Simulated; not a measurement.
# B₂H (quartet): PBE, r2SCAN, PBE0, B3LYP, wB97M-V, B2PLYP over vertical spin and charge gaps, cc-pVDZ, part 2 of 3

Gaussian basis; cc-pVDZ, all electrons in the functionals, frozen cores in the correlation of double hybrids and RPA. Earlier steps stand in the parts before.

## Step 15: PBE0, charge 1, triplet

in.yaml

```yaml
crystal:
  periodic: [false, false, false]
  atoms:
    - {symbol: B, position_ang: [0.000000, 0.000000, 0.114060]}
    - {symbol: B, position_ang: [0.000000, 0.000000, -1.406367]}
    - {symbol: H, position_ang: [0.000000, 0.000000, 1.292307]}
basis:
  gaussian: {orbitals: cc-pVDZ}
total_charge: 1
magnetization: {spin_polarized: true, initial_magnetization: 2}
hamiltonian: {xc: {name: PBE0}}
output: {forces: true, orbitals: {seedname: orbitals}}
```

On the command line:

```console
$ dft run in.yaml --threads 1 --pin off --events-out ev --progress --plain --max-ram 4096MiB --backend cpu
```

Standard output:

```text
Functional definition: PBE0
  name "PBE0"
  cite "Adamo & Barone, J. Chem. Phys. 110, 6158 (1999) doi:10.1063/1.478522"
  cite "Perdew, Burke & Ernzerhof, Phys. Rev. Lett. 77, 3865 (1996) doi:10.1103/PhysRevLett.77.3865"
  parent pbe
  parameter a = 0.25
  parameter kappa = 0.804
  parameter beta = 0.06672455060314922
  exchange = (1 - a)*pbe_x(kappa = kappa, mu = beta*pi^2/3) + a*exact_x
  correlation = pbe_c(beta = beta)
308 factors; integrals over basis functions are off by at most 1.3e-3 eV
mean field evaluation 1: about -1346.4967 eV, gradient 2.0e1 eV
mean field evaluation 2: about -1332.8000 eV, gradient 4.4e1 eV
mean field evaluation 4: about -1350.2279 eV, gradient 1.4e0 eV
mean field evaluation 8: about -1350.2551 eV, gradient 4.4e-2 eV
mean field evaluation 16: about -1350.2551 eV, gradient 5.3e-5 eV
mean field evaluation 32: about -1350.2551 eV, gradient 1.6e-4 eV
mean field -1351.48245760 eV, -49.6660642491 hartree, gradient 9.3e-6 eV, S^2 2.001838; 4 other end points of the search recorded, 0 dependent functions left out
the calculation of the forces begins
reference -1351.48248102 eV, -49.6660651098 hartree; 6, 4 occupied and 27, 29 virtual orbitals, 308 factors
Total energy: -1351.48248102 eV, -49.6660651098 hartree
Atom 0 at     0.000000     0.000000     0.114060 Å, force     0.000000    -0.000000     3.595422 eV/Å
Atom 1 at     0.000000     0.000000    -1.406367 Å, force    -0.000000     0.000000    -3.816604 eV/Å
Atom 2 at     0.000000     0.000000     1.292307 Å, force     0.000000    -0.000000     0.221182 eV/Å
Dipole moment:     0.000000    -0.000000    -0.009923 e Å
```

Run time: 0.99 s. Hardware: 1 thread of AMD EPYC 7R13, shared host.

From the report: ⟨S²⟩ of the determinant 2.002 (pure triplet: 2.00).

From charge 0, quartet: +223.7 kcal/mol.

## Step 16: PBE0, charge 1, quintet

Changes to in.yaml since step 15:

```diff
@@ -9,4 +9,4 @@
 total_charge: 1
-magnetization: {spin_polarized: true, initial_magnetization: 2}
+magnetization: {spin_polarized: true, initial_magnetization: 4}
 hamiltonian: {xc: {name: PBE0}}
-output: {forces: true, orbitals: {seedname: orbitals}}
+output: {orbitals: {seedname: orbitals}}
```

Launched as before.

Standard output (excerpt; [...] marks lines left out):

```text
Functional definition: PBE0
  name "PBE0"
  cite "Adamo & Barone, J. Chem. Phys. 110, 6158 (1999) doi:10.1063/1.478522"
  cite "Perdew, Burke & Ernzerhof, Phys. Rev. Lett. 77, 3865 (1996) doi:10.1103/PhysRevLett.77.3865"
  parent pbe
[...]
308 factors; integrals over basis functions are off by at most 1.3e-3 eV
[...]
mean field -1347.04808289 eV, -49.5031039841 hartree, gradient 3.9e-5 eV, S^2 6.001276; 0 other end points of the search recorded, 0 dependent functions left out
reference -1347.04810756 eV, -49.5031048907 hartree; 7, 3 occupied and 26, 30 virtual orbitals, 308 factors
Total energy: -1347.04810756 eV, -49.5031048907 hartree
```

Run time: 0.36 s. Hardware: 1 thread of AMD EPYC 7R13, shared host.

From the report: ⟨S²⟩ of the determinant 6.001 (pure quintet: 6.00).

From charge 0, quartet: +326.0 kcal/mol.

## Step 17: B3LYP, charge 0, quartet

in.yaml

```yaml
crystal:
  periodic: [false, false, false]
  atoms:
    - {symbol: B, position_ang: [0.000000, 0.000000, 0.114060]}
    - {symbol: B, position_ang: [0.000000, 0.000000, -1.406367]}
    - {symbol: H, position_ang: [0.000000, 0.000000, 1.292307]}
basis:
  gaussian: {orbitals: cc-pVDZ}
magnetization: {spin_polarized: true, initial_magnetization: 3}
hamiltonian: {xc: {name: B3LYP}}
```

The command is unchanged.

Standard output (excerpt; [...] marks lines left out):

```text
Functional definition: B3LYP
  name "B3LYP"
  cite "Stephens, Devlin, Chabalowski & Frisch, J. Phys. Chem. 98, 11623 (1994) doi:10.1021/j100096a001"
  cite "Becke, Phys. Rev. A 38, 3098 (1988) doi:10.1103/PhysRevA.38.3098"
  cite "Lee, Yang & Parr, Phys. Rev. B 37, 785 (1988) doi:10.1103/PhysRevB.37.785"
  cite "Vosko, Wilk & Nusair, Can. J. Phys. 58, 1200 (1980) doi:10.1139/p80-159"
[...]
308 factors; integrals over basis functions are off by at most 1.3e-3 eV
[...]
mean field -1363.27313085 eV, -50.0993634990 hartree, gradient 8.9e-5 eV, S^2 3.751958; 0 other end points of the search recorded, 0 dependent functions left out
reference -1363.27329918 eV, -50.0993696852 hartree; 7, 4 occupied and 26, 29 virtual orbitals, 308 factors
Total energy: -1363.27329918 eV, -50.0993696852 hartree
```

Wall time 0.37 s (1 thread of AMD EPYC 7R13, shared host).

From the report: ⟨S²⟩ of the determinant 3.752 (pure quartet: 3.75).

## Step 18: B3LYP, charge 0, doublet

Changes to in.yaml since step 17:

```diff
@@ -8,3 +8,3 @@
   gaussian: {orbitals: cc-pVDZ}
-magnetization: {spin_polarized: true, initial_magnetization: 3}
+magnetization: {spin_polarized: true, initial_magnetization: 1}
 hamiltonian: {xc: {name: B3LYP}}
```

Same command.

Standard output (excerpt; [...] marks lines left out):

```text
Functional definition: B3LYP
  name "B3LYP"
  cite "Stephens, Devlin, Chabalowski & Frisch, J. Phys. Chem. 98, 11623 (1994) doi:10.1021/j100096a001"
  cite "Becke, Phys. Rev. A 38, 3098 (1988) doi:10.1103/PhysRevA.38.3098"
  cite "Lee, Yang & Parr, Phys. Rev. B 37, 785 (1988) doi:10.1103/PhysRevB.37.785"
  cite "Vosko, Wilk & Nusair, Can. J. Phys. 58, 1200 (1980) doi:10.1139/p80-159"
[...]
308 factors; integrals over basis functions are off by at most 1.3e-3 eV
[...]
mean field -1362.79931687 eV, -50.0819511565 hartree, gradient 1.8e-6 eV, S^2 1.754011; 10 other end points of the search recorded, 0 dependent functions left out
reference -1362.79948160 eV, -50.0819572100 hartree; 6, 5 occupied and 27, 28 virtual orbitals, 308 factors
Total energy: -1362.79948160 eV, -50.0819572100 hartree
```

It took 2.2 s on 1 thread of AMD EPYC 7R13, shared host.

From the report: ⟨S²⟩ of the determinant 1.754 (pure doublet: 0.75). The determinant is far from a pure spin state, so its energy mixes those of several spin states (harmless only where they are near-degenerate, as at dissociation).

From charge 0, quartet: +10.9 kcal/mol.

## Step 19: B3LYP, charge 0, sextet

Changes to in.yaml since step 18:

```diff
@@ -8,3 +8,3 @@
   gaussian: {orbitals: cc-pVDZ}
-magnetization: {spin_polarized: true, initial_magnetization: 1}
+magnetization: {spin_polarized: true, initial_magnetization: 5}
 hamiltonian: {xc: {name: B3LYP}}
```

Same command.

Standard output (excerpt; [...] marks lines left out):

```text
Functional definition: B3LYP
  name "B3LYP"
  cite "Stephens, Devlin, Chabalowski & Frisch, J. Phys. Chem. 98, 11623 (1994) doi:10.1021/j100096a001"
  cite "Becke, Phys. Rev. A 38, 3098 (1988) doi:10.1103/PhysRevA.38.3098"
  cite "Lee, Yang & Parr, Phys. Rev. B 37, 785 (1988) doi:10.1103/PhysRevB.37.785"
  cite "Vosko, Wilk & Nusair, Can. J. Phys. 58, 1200 (1980) doi:10.1139/p80-159"
[...]
308 factors; integrals over basis functions are off by at most 1.3e-3 eV
[...]
mean field -1354.45760627 eV, -49.7753989462 hartree, gradient 3.9e-5 eV, S^2 8.751567; 1 other end points of the search recorded, 0 dependent functions left out
reference -1354.45779366 eV, -49.7754058326 hartree; 8, 3 occupied and 25, 30 virtual orbitals, 308 factors
Total energy: -1354.45779366 eV, -49.7754058326 hartree
```

Run time: 0.45 s. Hardware: 1 thread of AMD EPYC 7R13, shared host.

From the report: ⟨S²⟩ of the determinant 8.752 (pure sextet: 8.75).

From charge 0, quartet: +203.3 kcal/mol.

## Step 20: B3LYP, charge 1, triplet

Changes to in.yaml since step 19:

```diff
@@ -8,3 +8,4 @@
   gaussian: {orbitals: cc-pVDZ}
-magnetization: {spin_polarized: true, initial_magnetization: 5}
+total_charge: 1
+magnetization: {spin_polarized: true, initial_magnetization: 2}
 hamiltonian: {xc: {name: B3LYP}}
```

The command is unchanged.

Standard output (excerpt; [...] marks lines left out):

```text
Functional definition: B3LYP
  name "B3LYP"
  cite "Stephens, Devlin, Chabalowski & Frisch, J. Phys. Chem. 98, 11623 (1994) doi:10.1021/j100096a001"
  cite "Becke, Phys. Rev. A 38, 3098 (1988) doi:10.1103/PhysRevA.38.3098"
  cite "Lee, Yang & Parr, Phys. Rev. B 37, 785 (1988) doi:10.1103/PhysRevB.37.785"
  cite "Vosko, Wilk & Nusair, Can. J. Phys. 58, 1200 (1980) doi:10.1139/p80-159"
[...]
366 factors; their error is unknown
[...]
mean field -1353.70808444 eV, -49.7478545269 hartree, gradient 1.6e-5 eV, S^2 2.001501; 4 other end points of the search recorded, 0 dependent functions left out
reference -1353.70826966 eV, -49.7478613335 hartree; 6, 4 occupied and 27, 29 virtual orbitals, 366 factors
Total energy: -1353.70826966 eV, -49.7478613335 hartree
```

It took 1.1 s on 1 thread of AMD EPYC 7R13, shared host.

From the report: ⟨S²⟩ of the determinant 2.002 (pure triplet: 2.00).

From charge 0, quartet: +220.6 kcal/mol.

## Step 21: B3LYP, charge 1, quintet

Changes to in.yaml since step 20:

```diff
@@ -9,3 +9,3 @@
 total_charge: 1
-magnetization: {spin_polarized: true, initial_magnetization: 2}
+magnetization: {spin_polarized: true, initial_magnetization: 4}
 hamiltonian: {xc: {name: B3LYP}}
```

Same command.

Standard output (excerpt; [...] marks lines left out):

```text
Functional definition: B3LYP
  name "B3LYP"
  cite "Stephens, Devlin, Chabalowski & Frisch, J. Phys. Chem. 98, 11623 (1994) doi:10.1021/j100096a001"
  cite "Becke, Phys. Rev. A 38, 3098 (1988) doi:10.1103/PhysRevA.38.3098"
  cite "Lee, Yang & Parr, Phys. Rev. B 37, 785 (1988) doi:10.1103/PhysRevB.37.785"
  cite "Vosko, Wilk & Nusair, Can. J. Phys. 58, 1200 (1980) doi:10.1139/p80-159"
[...]
308 factors; integrals over basis functions are off by at most 1.3e-3 eV
[...]
mean field -1349.02736072 eV, -49.5758411028 hartree, gradient 3.1e-5 eV, S^2 6.001766; 0 other end points of the search recorded, 0 dependent functions left out
reference -1349.02754801 eV, -49.5758479857 hartree; 7, 3 occupied and 26, 30 virtual orbitals, 308 factors
Total energy: -1349.02754801 eV, -49.5758479857 hartree
```

Run time: 0.36 s. Hardware: 1 thread of AMD EPYC 7R13, shared host.

From the report: ⟨S²⟩ of the determinant 6.002 (pure quintet: 6.00).

From charge 0, quartet: +328.5 kcal/mol.

## Step 22: wB97M-V, charge 0, quartet

Changes to in.yaml since step 21:

```diff
@@ -8,4 +8,4 @@
   gaussian: {orbitals: cc-pVDZ}
-total_charge: 1
-magnetization: {spin_polarized: true, initial_magnetization: 4}
-hamiltonian: {xc: {name: B3LYP}}
+magnetization: {spin_polarized: true, initial_magnetization: 3}
+hamiltonian: {xc: {name: wB97M-V}}
+output: {forces: true, orbitals: {seedname: orbitals}}
```

Launched as before.

Standard output:

```text
Functional definition: wB97M-V
  name "wB97M-V"
  cite "Mardirossian & Head-Gordon, J. Chem. Phys. 144, 214110 (2016) doi:10.1063/1.4952647"
  cite "Becke, J. Chem. Phys. 107, 8554 (1997) doi:10.1063/1.475007"
  cite "Vydrov & Van Voorhis, J. Chem. Phys. 133, 244103 (2010) doi:10.1063/1.3521275"
  # Of w^i u^j: cxij and so on, Table III.
  parameter omega = 0.3/bohr
  parameter cx = 0.15
  parameter cx01 = 1.007
  parameter cx10 = 0.259
  parameter css00 = 0.443
  parameter css04 = -1.437
  parameter css10 = -4.535
  parameter css20 = -3.390
  parameter css43 = 4.278
  parameter cos00 = 1.000
  parameter cos10 = 1.358
  parameter cos20 = 2.924
  parameter cos21 = -8.812
  parameter cos60 = -1.390
  parameter cos61 = 9.142
  parameter b = 6.0
  parameter c = 0.01
  gx(w, u) = 1 - cx + cx01*u + cx10*w
  gss(w, u) = css00 + css04*u^4 + css10*w + css20*w^2 + css43*w^4*u^3
  gos(w, u) = cos00 + cos10*w + (cos20 + cos21*u)*w^2 + (cos60 + cos61*u)*w^6
  exchange = spin_sum(e_x_unif_sr(omega)*gx(b97_w, b97_u_x)) + cx*exact_x_sr(omega) + exact_x_lr(omega)
  correlation = spin_sum(e_c_pw_mod_same_spin*gss(b97_w, b97_u_same))
      + integral(e_c_pw_mod_opposite_spin*gos(b97_w_opposite, b97_u_opposite)) + vv10(b, c)
308 factors; integrals over basis functions are off by at most 1.3e-3 eV
112 factors; integrals over basis functions are off by at most 5.3e-6 eV
mean field evaluation 1: about -1361.6844 eV, gradient 7.1e0 eV
mean field evaluation 2: about -1362.1385 eV, gradient 3.3e0 eV
mean field evaluation 4: about -1362.2692 eV, gradient 4.1e-1 eV
mean field evaluation 8: about -1362.2742 eV, gradient 9.5e-3 eV
mean field evaluation 16: about -1362.2742 eV, gradient 8.9e-6 eV
mean field -1362.27424892 eV, -50.0626552650 hartree, gradient 8.9e-6 eV, S^2 3.751132; 0 other end points of the search recorded, 0 dependent functions left out
the calculation of the forces begins
reference -1362.27427772 eV, -50.0626563236 hartree; 7, 4 occupied and 26, 29 virtual orbitals, 308 factors
Total energy: -1362.27427772 eV, -50.0626563236 hartree
Atom 0 at     0.000000     0.000000     0.114060 Å, force     0.000000    -0.000000     0.190210 eV/Å
Atom 1 at     0.000000     0.000000    -1.406367 Å, force     0.000000    -0.000000    -0.353114 eV/Å
Atom 2 at     0.000000     0.000000     1.292307 Å, force     0.000000     0.000000     0.162904 eV/Å
Dipole moment:     0.000000    -0.000000     0.119762 e Å
```

Run time: 1.3 s. Hardware: 1 thread of AMD EPYC 7R13, shared host.

From the report: ⟨S²⟩ of the determinant 3.751 (pure quartet: 3.75).

## Step 23: wB97M-V, charge 0, doublet

Changes to in.yaml since step 22:

```diff
@@ -8,3 +8,3 @@
   gaussian: {orbitals: cc-pVDZ}
-magnetization: {spin_polarized: true, initial_magnetization: 3}
+magnetization: {spin_polarized: true, initial_magnetization: 1}
 hamiltonian: {xc: {name: wB97M-V}}
```

Same command.

Standard output:

```text
Functional definition: wB97M-V
  name "wB97M-V"
  cite "Mardirossian & Head-Gordon, J. Chem. Phys. 144, 214110 (2016) doi:10.1063/1.4952647"
  cite "Becke, J. Chem. Phys. 107, 8554 (1997) doi:10.1063/1.475007"
  cite "Vydrov & Van Voorhis, J. Chem. Phys. 133, 244103 (2010) doi:10.1063/1.3521275"
  # Of w^i u^j: cxij and so on, Table III.
  parameter omega = 0.3/bohr
  parameter cx = 0.15
  parameter cx01 = 1.007
  parameter cx10 = 0.259
  parameter css00 = 0.443
  parameter css04 = -1.437
  parameter css10 = -4.535
  parameter css20 = -3.390
  parameter css43 = 4.278
  parameter cos00 = 1.000
  parameter cos10 = 1.358
  parameter cos20 = 2.924
  parameter cos21 = -8.812
  parameter cos60 = -1.390
  parameter cos61 = 9.142
  parameter b = 6.0
  parameter c = 0.01
  gx(w, u) = 1 - cx + cx01*u + cx10*w
  gss(w, u) = css00 + css04*u^4 + css10*w + css20*w^2 + css43*w^4*u^3
  gos(w, u) = cos00 + cos10*w + (cos20 + cos21*u)*w^2 + (cos60 + cos61*u)*w^6
  exchange = spin_sum(e_x_unif_sr(omega)*gx(b97_w, b97_u_x)) + cx*exact_x_sr(omega) + exact_x_lr(omega)
  correlation = spin_sum(e_c_pw_mod_same_spin*gss(b97_w, b97_u_same))
      + integral(e_c_pw_mod_opposite_spin*gos(b97_w_opposite, b97_u_opposite)) + vv10(b, c)
308 factors; integrals over basis functions are off by at most 1.3e-3 eV
112 factors; integrals over basis functions are off by at most 5.3e-6 eV
mean field evaluation 1: about -1360.2759 eV, gradient 6.3e0 eV
mean field evaluation 2: about -1360.6280 eV, gradient 2.1e0 eV
mean field evaluation 4: about -1360.6756 eV, gradient 2.2e-1 eV
mean field evaluation 8: about -1360.6748 eV, gradient 9.4e-3 eV
mean field evaluation 16: about -1360.7037 eV, gradient 7.4e-1 eV
mean field evaluation 32: about -1361.5205 eV, gradient 1.6e-4 eV
mean field evaluation 64: about -1361.5205 eV, gradient 8.9e-4 eV
mean field evaluation 96: about -1361.3874 eV, gradient 2.5e0 eV
mean field -1361.52045624 eV, -50.0349538952 hartree, gradient 1.1e-5 eV, S^2 1.752232; 9 other end points of the search recorded, 0 dependent functions left out
the calculation of the forces begins
reference -1361.52048545 eV, -50.0349549685 hartree; 6, 5 occupied and 27, 28 virtual orbitals, 308 factors
Total energy: -1361.52048545 eV, -50.0349549685 hartree
Atom 0 at     0.000000     0.000000     0.114060 Å, force     0.000000    -0.000000     0.264160 eV/Å
Atom 1 at     0.000000     0.000000    -1.406367 Å, force     0.000000     0.000000    -0.422538 eV/Å
Atom 2 at     0.000000     0.000000     1.292307 Å, force     0.000000    -0.000000     0.158378 eV/Å
Dipole moment:     0.000000    -0.000000     0.045559 e Å
```

It took 8 s on 1 thread of AMD EPYC 7R13, shared host.

From the report: ⟨S²⟩ of the determinant 1.752 (pure doublet: 0.75). The determinant is far from a pure spin state, so its energy mixes those of several spin states (harmless only where they are near-degenerate, as at dissociation).

From charge 0, quartet: +17.4 kcal/mol.

## Step 24: wB97M-V, charge 0, sextet

Changes to in.yaml since step 23:

```diff
@@ -8,4 +8,4 @@
   gaussian: {orbitals: cc-pVDZ}
-magnetization: {spin_polarized: true, initial_magnetization: 1}
+magnetization: {spin_polarized: true, initial_magnetization: 5}
 hamiltonian: {xc: {name: wB97M-V}}
-output: {forces: true, orbitals: {seedname: orbitals}}
+output: {orbitals: {seedname: orbitals}}
```

Launched as before.

Standard output (excerpt; [...] marks lines left out):

```text
Functional definition: wB97M-V
  name "wB97M-V"
  cite "Mardirossian & Head-Gordon, J. Chem. Phys. 144, 214110 (2016) doi:10.1063/1.4952647"
  cite "Becke, J. Chem. Phys. 107, 8554 (1997) doi:10.1063/1.475007"
  cite "Vydrov & Van Voorhis, J. Chem. Phys. 133, 244103 (2010) doi:10.1063/1.3521275"
  # Of w^i u^j: cxij and so on, Table III.
[...]
  gx(w, u) = 1 - cx + cx01*u + cx10*w
[...]
308 factors; integrals over basis functions are off by at most 1.3e-3 eV
112 factors; integrals over basis functions are off by at most 5.3e-6 eV
[...]
mean field -1353.34724840 eV, -49.7345940471 hartree, gradient 2.2e-5 eV, S^2 8.751036; 0 other end points of the search recorded, 0 dependent functions left out
reference -1353.34727640 eV, -49.7345950761 hartree; 8, 3 occupied and 25, 30 virtual orbitals, 308 factors
Total energy: -1353.34727640 eV, -49.7345950761 hartree
```

Wall time 1.2 s (1 thread of AMD EPYC 7R13, shared host).

From the report: ⟨S²⟩ of the determinant 8.751 (pure sextet: 8.75).

From charge 0, quartet: +205.9 kcal/mol.

## Step 25: wB97M-V, charge 1, triplet

Changes to in.yaml since step 24:

```diff
@@ -8,4 +8,5 @@
   gaussian: {orbitals: cc-pVDZ}
-magnetization: {spin_polarized: true, initial_magnetization: 5}
+total_charge: 1
+magnetization: {spin_polarized: true, initial_magnetization: 2}
 hamiltonian: {xc: {name: wB97M-V}}
-output: {orbitals: {seedname: orbitals}}
+output: {forces: true, orbitals: {seedname: orbitals}}
```

Same command.

Standard output:

```text
Functional definition: wB97M-V
  name "wB97M-V"
  cite "Mardirossian & Head-Gordon, J. Chem. Phys. 144, 214110 (2016) doi:10.1063/1.4952647"
  cite "Becke, J. Chem. Phys. 107, 8554 (1997) doi:10.1063/1.475007"
  cite "Vydrov & Van Voorhis, J. Chem. Phys. 133, 244103 (2010) doi:10.1063/1.3521275"
  # Of w^i u^j: cxij and so on, Table III.
  parameter omega = 0.3/bohr
  parameter cx = 0.15
  parameter cx01 = 1.007
  parameter cx10 = 0.259
  parameter css00 = 0.443
  parameter css04 = -1.437
  parameter css10 = -4.535
  parameter css20 = -3.390
  parameter css43 = 4.278
  parameter cos00 = 1.000
  parameter cos10 = 1.358
  parameter cos20 = 2.924
  parameter cos21 = -8.812
  parameter cos60 = -1.390
  parameter cos61 = 9.142
  parameter b = 6.0
  parameter c = 0.01
  gx(w, u) = 1 - cx + cx01*u + cx10*w
  gss(w, u) = css00 + css04*u^4 + css10*w + css20*w^2 + css43*w^4*u^3
  gos(w, u) = cos00 + cos10*w + (cos20 + cos21*u)*w^2 + (cos60 + cos61*u)*w^6
  exchange = spin_sum(e_x_unif_sr(omega)*gx(b97_w, b97_u_x)) + cx*exact_x_sr(omega) + exact_x_lr(omega)
  correlation = spin_sum(e_c_pw_mod_same_spin*gss(b97_w, b97_u_same))
      + integral(e_c_pw_mod_opposite_spin*gos(b97_w_opposite, b97_u_opposite)) + vv10(b, c)
308 factors; integrals over basis functions are off by at most 1.3e-3 eV
112 factors; integrals over basis functions are off by at most 5.3e-6 eV
mean field evaluation 1: about -1352.1256 eV, gradient 7.8e0 eV
mean field evaluation 2: about -1352.6635 eV, gradient 2.8e0 eV
mean field evaluation 4: about -1352.7574 eV, gradient 3.0e-1 eV
mean field evaluation 8: about -1352.7582 eV, gradient 5.0e-3 eV
mean field evaluation 16: about -1352.6491 eV, gradient 1.5e0 eV
mean field -1352.75816268 eV, -49.7129455459 hartree, gradient 3.5e-5 eV, S^2 2.000602; 1 other end points of the search recorded, 0 dependent functions left out
the calculation of the forces begins
reference -1352.75819337 eV, -49.7129466738 hartree; 6, 4 occupied and 27, 29 virtual orbitals, 308 factors
Total energy: -1352.75819337 eV, -49.7129466738 hartree
Atom 0 at     0.000000     0.000000     0.114060 Å, force     0.000000    -0.000000     3.677262 eV/Å
Atom 1 at     0.000000     0.000000    -1.406367 Å, force     0.000000    -0.000000    -3.706214 eV/Å
Atom 2 at     0.000000     0.000000     1.292307 Å, force     0.000000     0.000000     0.028951 eV/Å
Dipole moment:    -0.000000    -0.000000    -0.007005 e Å
```

Run time: 1.3 s. Hardware: 1 thread of AMD EPYC 7R13, shared host.

From the report: ⟨S²⟩ of the determinant 2.001 (pure triplet: 2.00).

From charge 0, quartet: +219.4 kcal/mol.

## Step 26: wB97M-V, charge 1, quintet

Changes to in.yaml since step 25:

```diff
@@ -9,4 +9,4 @@
 total_charge: 1
-magnetization: {spin_polarized: true, initial_magnetization: 2}
+magnetization: {spin_polarized: true, initial_magnetization: 4}
 hamiltonian: {xc: {name: wB97M-V}}
-output: {forces: true, orbitals: {seedname: orbitals}}
+output: {orbitals: {seedname: orbitals}}
```

The command is unchanged.

Standard output (excerpt; [...] marks lines left out):

```text
Functional definition: wB97M-V
  name "wB97M-V"
  cite "Mardirossian & Head-Gordon, J. Chem. Phys. 144, 214110 (2016) doi:10.1063/1.4952647"
  cite "Becke, J. Chem. Phys. 107, 8554 (1997) doi:10.1063/1.475007"
  cite "Vydrov & Van Voorhis, J. Chem. Phys. 133, 244103 (2010) doi:10.1063/1.3521275"
  # Of w^i u^j: cxij and so on, Table III.
[...]
  gx(w, u) = 1 - cx + cx01*u + cx10*w
[...]
308 factors; integrals over basis functions are off by at most 1.3e-3 eV
112 factors; integrals over basis functions are off by at most 5.3e-6 eV
[...]
mean field -1348.01241977 eV, -49.5385427111 hartree, gradient 4.1e-5 eV, S^2 6.001528; 0 other end points of the search recorded, 0 dependent functions left out
reference -1348.01244966 eV, -49.5385438092 hartree; 7, 3 occupied and 26, 30 virtual orbitals, 308 factors
Total energy: -1348.01244966 eV, -49.5385438092 hartree
```

Run time: 1.1 s. Hardware: 1 thread of AMD EPYC 7R13, shared host.

From the report: ⟨S²⟩ of the determinant 6.002 (pure quintet: 6.00).

From charge 0, quartet: +328.9 kcal/mol.

[end of part 2 of 3]
